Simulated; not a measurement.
# BeBH3 (singlet): B2PLYP, RKS PBE0, RPA-PBE over a scan of the distance Be2–H5, 6-31G, part 2 of 3

Gaussian basis; 6-31G, all electrons in the functionals, frozen cores in the correlation of double hybrids and RPA.

## (10) B2PLYP, 2.953 Å

in.yaml reads:

```yaml
crystal:
  periodic: [false, false, false]
  atoms:
    - {symbol: B, position_ang: [0.000000, 0.000000, 0.893401]}
    - {symbol: Be, position_ang: [0.000000, 0.000000, -0.979760]}
    - {symbol: H, position_ang: [0.000000, 1.003181, 1.555257]}
    - {symbol: H, position_ang: [0.000000, -1.003180, 1.555257]}
    - {symbol: H, position_ang: [0.000000, 0.000000, -3.932760]}
basis:
  gaussian: {orbitals: 6-31G}
magnetization: {spin_polarized: true, initial_magnetization: 0}
hamiltonian: {xc: {name: B2PLYP}}
correlation: {electrons: outside_noble_gas}
```

Started as:

```console
dft run in.yaml --threads 1 --pin off --events-out ev --progress --plain --max-ram 2393MiB
```

The program printed, cut to the lines that bear on the results:

```text
Functional definition: B2PLYP
  name "B2PLYP"
  cite "Grimme, J. Chem. Phys. 124, 034108 (2006) doi:10.1063/1.2148954"
  cite "Becke, Phys. Rev. A 38, 3098 (1988) doi:10.1103/PhysRevA.38.3098"
  cite "Lee, Yang & Parr, Phys. Rev. B 37, 785 (1988) doi:10.1103/PhysRevB.37.785"
[...]
347 factors; integrals over basis functions are off by at most 2.5e-4 eV
[...]
mean field -1117.65598203 eV, -41.0730997650 hartree, gradient 2.5e-6 eV, S^2 0.735619; 6 other end points of the search recorded, 0 dependent functions left out
2 core orbitals not correlated: weight in the atoms' cores, before any rotation towards them, 1.000 or more for the frozen orbitals, at most 0.000 for the correlated occupied ones
reference -1117.65612337 eV, -41.0731049594 hartree; 4, 4 occupied and 18, 18 virtual orbitals, 347 factors
second order -2.23646851 eV of doubles, -0.00000000 eV of singles
Total energy: -1118.25996987 eV, -41.0952959089 hartree
```

Run time: 1.2 s. Hardware: 1 thread of AMD EPYC 9B14, shared host.

From the report: ⟨S²⟩ of the determinant 0.736 (pure singlet: 0.00). The determinant of B2PLYP (⟨S²⟩ 0.74) is far from a pure spin state, so its energy mixes those of several spin states; that is harmless only where they are near-degenerate.

From 1.341 Å: +83.4 kcal/mol.

## (11) B2PLYP, 3.696 Å

in.yaml reads:

```yaml
crystal:
  periodic: [false, false, false]
  atoms:
    - {symbol: B, position_ang: [0.000000, 0.000000, 0.926180]}
    - {symbol: Be, position_ang: [0.000000, 0.000000, -0.946981]}
    - {symbol: H, position_ang: [0.000000, 1.003181, 1.588035]}
    - {symbol: H, position_ang: [0.000000, -1.003180, 1.588036]}
    - {symbol: H, position_ang: [0.000000, 0.000000, -4.642981]}
basis:
  gaussian: {orbitals: 6-31G}
magnetization: {spin_polarized: true, initial_magnetization: 0}
hamiltonian: {xc: {name: B2PLYP}}
correlation: {electrons: outside_noble_gas}
```

Launched as before.

The program printed, cut to the lines that bear on the results:

```text
Functional definition: B2PLYP
  name "B2PLYP"
  cite "Grimme, J. Chem. Phys. 124, 034108 (2006) doi:10.1063/1.2148954"
  cite "Becke, Phys. Rev. A 38, 3098 (1988) doi:10.1103/PhysRevA.38.3098"
  cite "Lee, Yang & Parr, Phys. Rev. B 37, 785 (1988) doi:10.1103/PhysRevB.37.785"
[...]
347 factors; integrals over basis functions are off by at most 2.8e-4 eV
[...]
mean field -1117.36419280 eV, -41.0623767087 hartree, gradient 2.1e-6 eV, S^2 0.957273; 6 other end points of the search recorded, 0 dependent functions left out
2 core orbitals not correlated: weight in the atoms' cores, before any rotation towards them, 1.000 or more for the frozen orbitals, at most 0.000 for the correlated occupied ones
reference -1117.36434897 eV, -41.0623824477 hartree; 4, 4 occupied and 18, 18 virtual orbitals, 347 factors
second order -2.12968615 eV of doubles, -0.00000000 eV of singles
Total energy: -1117.93936423 eV, -41.0835138688 hartree
```

Run time: 1.4 s. Hardware: 1 thread of AMD EPYC 9B14, shared host.

From the report: ⟨S²⟩ of the determinant 0.957 (pure singlet: 0.00). The determinant of B2PLYP (⟨S²⟩ 0.96) is far from a pure spin state, so its energy mixes those of several spin states; that is harmless only where they are near-degenerate.

From 1.341 Å: +90.8 kcal/mol.

## (12) B2PLYP, 4.462 Å

in.yaml reads:

```yaml
crystal:
  periodic: [false, false, false]
  atoms:
    - {symbol: B, position_ang: [0.000000, 0.000000, 0.959973]}
    - {symbol: Be, position_ang: [0.000000, 0.000000, -0.913188]}
    - {symbol: H, position_ang: [0.000000, 1.003181, 1.621829]}
    - {symbol: H, position_ang: [0.000000, -1.003180, 1.621829]}
    - {symbol: H, position_ang: [0.000000, 0.000000, -5.375188]}
basis:
  gaussian: {orbitals: 6-31G}
magnetization: {spin_polarized: true, initial_magnetization: 0}
hamiltonian: {xc: {name: B2PLYP}}
correlation: {electrons: outside_noble_gas}
```

The command is unchanged.

The program printed, cut to the lines that bear on the results:

```text
Functional definition: B2PLYP
  name "B2PLYP"
  cite "Grimme, J. Chem. Phys. 124, 034108 (2006) doi:10.1063/1.2148954"
  cite "Becke, Phys. Rev. A 38, 3098 (1988) doi:10.1103/PhysRevA.38.3098"
  cite "Lee, Yang & Parr, Phys. Rev. B 37, 785 (1988) doi:10.1103/PhysRevB.37.785"
[...]
347 factors; integrals over basis functions are off by at most 3.1e-4 eV
[...]
mean field -1117.30508758 eV, -41.0602046319 hartree, gradient 2.6e-6 eV, S^2 0.996677; 6 other end points of the search recorded, 0 dependent functions left out
2 core orbitals not correlated: weight in the atoms' cores, before any rotation towards them, 1.000 or more for the frozen orbitals, at most 0.000 for the correlated occupied ones
reference -1117.30525499 eV, -41.0602107843 hartree; 4, 4 occupied and 18, 18 virtual orbitals, 347 factors
second order -2.11518628 eV of doubles, -0.00000000 eV of singles
Total energy: -1117.87635529 eV, -41.0811983330 hartree
```

Run time: 1.3 s. Hardware: 1 thread of AMD EPYC 9B14, shared host.

From the report: ⟨S²⟩ of the determinant 0.997 (pure singlet: 0.00). The determinant of B2PLYP (⟨S²⟩ 1.00) is far from a pure spin state, so its energy mixes those of several spin states; that is harmless only where they are near-degenerate.

From 1.341 Å: +92.3 kcal/mol.

## (13) RKS PBE0, 2.172 Å

in.yaml reads:

```yaml
crystal:
  periodic: [false, false, false]
  atoms:
    - {symbol: B, position_ang: [0.000000, 0.000000, 0.858945]}
    - {symbol: Be, position_ang: [0.000000, 0.000000, -1.014216]}
    - {symbol: H, position_ang: [0.000000, 1.003181, 1.520801]}
    - {symbol: H, position_ang: [0.000000, -1.003180, 1.520801]}
    - {symbol: H, position_ang: [0.000000, 0.000000, -3.186216]}
basis:
  gaussian: {orbitals: 6-31G}
hamiltonian: {xc: {name: PBE0}}
```

Same command.

The program printed, cut to the lines that bear on the results:

```text
Functional definition: PBE0
  name "PBE0"
  cite "Adamo & Barone, J. Chem. Phys. 110, 6158 (1999) doi:10.1063/1.478522"
  cite "Perdew, Burke & Ernzerhof, Phys. Rev. Lett. 77, 3865 (1996) doi:10.1103/PhysRevLett.77.3865"
  parent pbe
[...]
347 factors; integrals over basis functions are off by at most 2.5e-4 eV
[...]
mean field -1120.01733237 eV, -41.1598777894 hartree, gradient 2.0e-5 eV, S^2 0.000000; 0 other end points of the search recorded, 0 dependent functions left out
reference -1120.01735409 eV, -41.1598785877 hartree; 6, 6 occupied and 18, 18 virtual orbitals, 347 factors
Total energy: -1120.01735409 eV, -41.1598785877 hartree
```

Run time: 0.27 s. Hardware: 1 thread of AMD EPYC 9B14, shared host.

## (14) RKS PBE0, 2.538 Å

in.yaml reads:

```yaml
crystal:
  periodic: [false, false, false]
  atoms:
    - {symbol: B, position_ang: [0.000000, 0.000000, 0.875092]}
    - {symbol: Be, position_ang: [0.000000, 0.000000, -0.998069]}
    - {symbol: H, position_ang: [0.000000, 1.003181, 1.536948]}
    - {symbol: H, position_ang: [0.000000, -1.003180, 1.536948]}
    - {symbol: H, position_ang: [0.000000, 0.000000, -3.536069]}
basis:
  gaussian: {orbitals: 6-31G}
hamiltonian: {xc: {name: PBE0}}
```

The command is unchanged.

The program printed, cut to the lines that bear on the results:

```text
Functional definition: PBE0
  name "PBE0"
  cite "Adamo & Barone, J. Chem. Phys. 110, 6158 (1999) doi:10.1063/1.478522"
  cite "Perdew, Burke & Ernzerhof, Phys. Rev. Lett. 77, 3865 (1996) doi:10.1103/PhysRevLett.77.3865"
  parent pbe
[...]
347 factors; integrals over basis functions are off by at most 2.5e-4 eV
[...]
mean field -1119.02373476 eV, -41.1233637508 hartree, gradient 3.4e-5 eV, S^2 0.000000; 0 other end points of the search recorded, 0 dependent functions left out
reference -1119.02375586 eV, -41.1233645261 hartree; 6, 6 occupied and 18, 18 virtual orbitals, 347 factors
Total energy: -1119.02375586 eV, -41.1233645261 hartree
```

Wall time 0.27 s (1 thread of AMD EPYC 9B14, shared host).

## (15) RKS PBE0, 2.953 Å

in.yaml reads:

```yaml
crystal:
  periodic: [false, false, false]
  atoms:
    - {symbol: B, position_ang: [0.000000, 0.000000, 0.893401]}
    - {symbol: Be, position_ang: [0.000000, 0.000000, -0.979760]}
    - {symbol: H, position_ang: [0.000000, 1.003181, 1.555257]}
    - {symbol: H, position_ang: [0.000000, -1.003180, 1.555257]}
    - {symbol: H, position_ang: [0.000000, 0.000000, -3.932760]}
basis:
  gaussian: {orbitals: 6-31G}
hamiltonian: {xc: {name: PBE0}}
```

Same command.

The program printed, cut to the lines that bear on the results:

```text
Functional definition: PBE0
  name "PBE0"
  cite "Adamo & Barone, J. Chem. Phys. 110, 6158 (1999) doi:10.1063/1.478522"
  cite "Perdew, Burke & Ernzerhof, Phys. Rev. Lett. 77, 3865 (1996) doi:10.1103/PhysRevLett.77.3865"
  parent pbe
[...]
347 factors; integrals over basis functions are off by at most 2.5e-4 eV
[...]
mean field -1118.09663547 eV, -41.0892934805 hartree, gradient 6.3e-6 eV, S^2 0.000000; 0 other end points of the search recorded, 0 dependent functions left out
reference -1118.09665726 eV, -41.0892942810 hartree; 6, 6 occupied and 18, 18 virtual orbitals, 347 factors
Total energy: -1118.09665726 eV, -41.0892942810 hartree
```

Run time: 0.27 s. Hardware: 1 thread of AMD EPYC 9B14, shared host.

## (16) RKS PBE0, 3.696 Å

in.yaml reads:

```yaml
crystal:
  periodic: [false, false, false]
  atoms:
    - {symbol: B, position_ang: [0.000000, 0.000000, 0.926180]}
    - {symbol: Be, position_ang: [0.000000, 0.000000, -0.946981]}
    - {symbol: H, position_ang: [0.000000, 1.003181, 1.588035]}
    - {symbol: H, position_ang: [0.000000, -1.003180, 1.588036]}
    - {symbol: H, position_ang: [0.000000, 0.000000, -4.642981]}
basis:
  gaussian: {orbitals: 6-31G}
hamiltonian: {xc: {name: PBE0}}
```

Launched as before.

The program printed, cut to the lines that bear on the results:

```text
Functional definition: PBE0
  name "PBE0"
  cite "Adamo & Barone, J. Chem. Phys. 110, 6158 (1999) doi:10.1063/1.478522"
  cite "Perdew, Burke & Ernzerhof, Phys. Rev. Lett. 77, 3865 (1996) doi:10.1103/PhysRevLett.77.3865"
  parent pbe
[...]
347 factors; integrals over basis functions are off by at most 2.8e-4 eV
[...]
mean field -1116.94851899 eV, -41.0471009780 hartree, gradient 3.9e-6 eV, S^2 0.000000; 1 other end points of the search recorded, 0 dependent functions left out
reference -1116.94854229 eV, -41.0471018344 hartree; 6, 6 occupied and 18, 18 virtual orbitals, 347 factors
Total energy: -1116.94854229 eV, -41.0471018344 hartree
```

Run time: 0.3 s. Hardware: 1 thread of AMD EPYC 9B14, shared host.

## (17) RKS PBE0, 4.462 Å

in.yaml reads:

```yaml
crystal:
  periodic: [false, false, false]
  atoms:
    - {symbol: B, position_ang: [0.000000, 0.000000, 0.959973]}
    - {symbol: Be, position_ang: [0.000000, 0.000000, -0.913188]}
    - {symbol: H, position_ang: [0.000000, 1.003181, 1.621829]}
    - {symbol: H, position_ang: [0.000000, -1.003180, 1.621829]}
    - {symbol: H, position_ang: [0.000000, 0.000000, -5.375188]}
basis:
  gaussian: {orbitals: 6-31G}
hamiltonian: {xc: {name: PBE0}}
```

Same command.

The program printed, cut to the lines that bear on the results:

```text
Functional definition: PBE0
  name "PBE0"
  cite "Adamo & Barone, J. Chem. Phys. 110, 6158 (1999) doi:10.1063/1.478522"
  cite "Perdew, Burke & Ernzerhof, Phys. Rev. Lett. 77, 3865 (1996) doi:10.1103/PhysRevLett.77.3865"
  parent pbe
[...]
347 factors; integrals over basis functions are off by at most 3.1e-4 eV
[...]
mean field -1116.27220659 eV, -41.0222469556 hartree, gradient 3.1e-5 eV, S^2 0.000000; 4 other end points of the search recorded, 0 dependent functions left out
reference -1116.27223071 eV, -41.0222478422 hartree; 6, 6 occupied and 18, 18 virtual orbitals, 347 factors
Total energy: -1116.27223071 eV, -41.0222478422 hartree
```

It took 0.57 s on 1 thread of AMD EPYC 9B14, shared host.

## (18) RPA-PBE, 1.048 Å

in.yaml reads:

```yaml
crystal:
  periodic: [false, false, false]
  atoms:
    - {symbol: B, position_ang: [0.000000, 0.000000, 0.809358]}
    - {symbol: Be, position_ang: [0.000000, 0.000000, -1.063803]}
    - {symbol: H, position_ang: [0.000000, 1.003181, 1.471214]}
    - {symbol: H, position_ang: [0.000000, -1.003180, 1.471214]}
    - {symbol: H, position_ang: [0.000000, 0.000000, -2.111803]}
basis:
  gaussian: {orbitals: 6-31G}
hamiltonian: {xc: {name: PBE}}
correlation: {method: rpa, electrons: outside_noble_gas}
```

Same command.

The program printed, cut to the lines that bear on the results:

```text
Functional definition: PBE
  name "PBE"
  cite "Perdew, Burke & Ernzerhof, Phys. Rev. Lett. 77, 3865 (1996) doi:10.1103/PhysRevLett.77.3865"
  parent pbe
[...]
347 factors; integrals over basis functions are off by at most 2.5e-4 eV
[...]
mean field -1120.40377697 eV, -41.1740793665 hartree, gradient 2.7e-6 eV, S^2 0.000000; 0 other end points of the search recorded, 0 dependent functions left out
2 core orbitals not correlated: weight in the atoms' cores, before any rotation towards them, 1.000 or more for the frozen orbitals, at most 0.000 for the correlated occupied ones
reference -1114.02510160 eV, -40.9396673704 hartree; 4, 4 occupied and 18, 18 virtual orbitals, 347 factors
Total energy: -1118.55771959 eV, -41.1062380091 hartree
```

Run time: 0.33 s. Hardware: 1 thread of AMD EPYC 9B14, shared host.

## (19) RPA-PBE, 1.185 Å

in.yaml reads:

```yaml
crystal:
  periodic: [false, false, false]
  atoms:
    - {symbol: B, position_ang: [0.000000, 0.000000, 0.815402]}
    - {symbol: Be, position_ang: [0.000000, 0.000000, -1.057759]}
    - {symbol: H, position_ang: [0.000000, 1.003181, 1.477258]}
    - {symbol: H, position_ang: [0.000000, -1.003180, 1.477258]}
    - {symbol: H, position_ang: [0.000000, 0.000000, -2.242759]}
basis:
  gaussian: {orbitals: 6-31G}
hamiltonian: {xc: {name: PBE}}
correlation: {method: rpa, electrons: outside_noble_gas}
```

Same command.

The program printed, cut to the lines that bear on the results:

```text
Functional definition: PBE
  name "PBE"
  cite "Perdew, Burke & Ernzerhof, Phys. Rev. Lett. 77, 3865 (1996) doi:10.1103/PhysRevLett.77.3865"
  parent pbe
[...]
347 factors; integrals over basis functions are off by at most 2.5e-4 eV
[...]
mean field -1121.18645540 eV, -41.2028422686 hartree, gradient 2.6e-6 eV, S^2 0.000000; 0 other end points of the search recorded, 0 dependent functions left out
2 core orbitals not correlated: weight in the atoms' cores, before any rotation towards them, 1.000 or more for the frozen orbitals, at most 0.000 for the correlated occupied ones
reference -1114.81592420 eV, -40.9687295649 hartree; 4, 4 occupied and 18, 18 virtual orbitals, 347 factors
Total energy: -1119.37473502 eV, -41.1362627727 hartree
```

Run time: 0.33 s. Hardware: 1 thread of AMD EPYC 9B14, shared host.

(Part 2 of 3 ends here.)
